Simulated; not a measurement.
**BSi+ (singlet): inputs that go wrong**

2 inputs are run for BSi+ (singlet) as typed; the log has to tell whether the result can be used and what must change.

The runs use an electronic-structure code, Gaussian basis; the settings change from run to run.

16 further runs of the same task are left out: 5 that didn't finish, 11 set aside as unsound or not needed.

### 1 What is computed

The geometry is a PBE0/def2-TZVP stationary point (not a proven minimum) of the parent state, kept for this charge and spin.

2 atoms, charge 1, spin multiplicity 1.

Atoms are counted from 1 here; the program's logs count them from 0.

Bond lengths: Si1–B2 1.919 Å.

### 2 Attempt 1

Input file in.yaml:

```yaml
crystal:
  periodic: [false, false, false]
  atoms:
    - {symbol: Si, position_ang: [0.000000, 0.000000, 0.000000]}
    - {symbol: B, position_ang: [0.000000, 0.000000, 1.919159]}
basis:
  gaussian: {orbitals: def2-mTZVP}
total_charge: 1
correlation: {active_space: {window: {electrons: 40, orbitals: 30}}}
accuracy: high
```

Launch:

```
$ dft run in.yaml --threads 1 --pin off --events-out ev --progress --plain --max-ram 2393MiB
```

Log:

```text
Functional definition: HF
  name "HF"
  cite "Fock, Z. Phys. 61, 126 (1930) doi:10.1007/BF01340294"
  parent pbe
  exchange = exact_x
  correlation = 0
676 factors; integrals over basis functions are off by at most 3.6e-9 eV
mean field evaluation 1: about -8519.0663 eV, gradient 5.9e0 eV
mean field evaluation 2: about -8519.0672 eV, gradient 5.9e0 eV
mean field evaluation 4: about -8519.2773 eV, gradient 1.4e0 eV
mean field evaluation 8: about -8519.3376 eV, gradient 8.1e-2 eV
mean field evaluation 16: about -8519.3800 eV, gradient 1.2e0 eV
mean field evaluation 32: about -8519.3376 eV, gradient 1.1e-1 eV
mean field evaluation 64: about -8519.3333 eV, gradient 1.3e0 eV
mean field evaluation 96: about -8519.3764 eV, gradient 3.9e-1 eV
mean field evaluation 128: about -8519.3380 eV, gradient 1.1e-1 eV
mean field -8519.48301941 eV, -313.0852262502 hartree, gradient 3.0e-8 eV, S^2 0.000000; 12 other end points of the search recorded, 0 dependent functions left out
reference -8519.48301941 eV, -313.0852262502 hartree; 9, 9 occupied and 32, 32 virtual orbitals, 676 factors
Error: 40 electrons in 30 orbitals form no window around the highest filled level of the reference
```

Wall time 0.75 s (1 thread of Intel Xeon Platinum 8175M at 2.50GHz, shared host).

Diagnosis: The run stopped with an error. The active window can't be built from these electrons and orbitals. Cure: choose counts that fit the spin, the electrons and the basis.

### 3 Attempt 2

Input file in.yaml:

```yaml
crystal:
  periodic: [false, false, false]
  atoms:
    - {symbol: Si, position_ang: [0.000000, 0.000000, 0.000000]}
    - {symbol: B, position_ang: [0.000000, 0.000000, 1.015619]}
basis:
  gaussian: {orbitals: cc-pVDZ}
total_charge: 1
magnetization: {spin_polarized: false}
hamiltonian: {xc: {name: PBE}}
correlation: {method: ccsdt, electrons: all}
scf: {lower_state_search: light}
```

Same command.

Log (excerpt; [...] marks lines left out):

```text
Functional definition: PBE
  name "PBE"
  cite "Perdew, Burke & Ernzerhof, Phys. Rev. Lett. 77, 3865 (1996) doi:10.1103/PhysRevLett.77.3865"
  parent pbe
[...]
563 factors; integrals over basis functions are off by at most 1.3e-7 eV
[...]
mean field -8505.93795439 eV, -312.5874542922 hartree, gradient 1.7e-6 eV, S^2 0.000000; 3 other end points of the search recorded, 0 dependent functions left out; unrestricted orbitals would lower it
reference -8491.66426730 eV, -312.0629059667 hartree; 9, 9 occupied and 23, 23 virtual orbitals, 563 factors
second order -3.45924146 eV of doubles, -0.24035712 eV of singles
cycle   1  -3.98214845 eV  change   -2.9e-1 eV  update   7.7e-2
[...]
cycle  15  -4.43193228 eV  change   -1.1e-7 eV  update   3.1e-7
Total energy: -8496.09619958 eV, -312.2257764738 hartree
```

Wall time 4.8 s (1 thread of Intel Xeon Platinum 8175M at 2.50GHz, shared host).

**Diagnosis.** The run converged, which proves nothing about the input. The coordinates are scaled by the bohr-ångström factor. The shortest distance is 1.02 Å, against 1.92 Å in the geometry of step 1. Its energy belongs to another geometry. To mend it, restore the coordinates in ångström.

### 4 How the runs ended

```csv
attempt,level,ended,cause,time
1,"CASSCF(40,30)/def2-mTZVP",stopped by an error,the active window can't be built from these electrons and orbitals,0.75 s
2,CCSDT/cc-pVDZ,converged,the coordinates are scaled by the bohr-ångström factor,4.8 s
```

1 stopped by an error, 1 converged. The input that converges on a wrong geometry or spin is the dangerous one: no error points at it, so geometry and ⟨S²⟩ have to be checked.
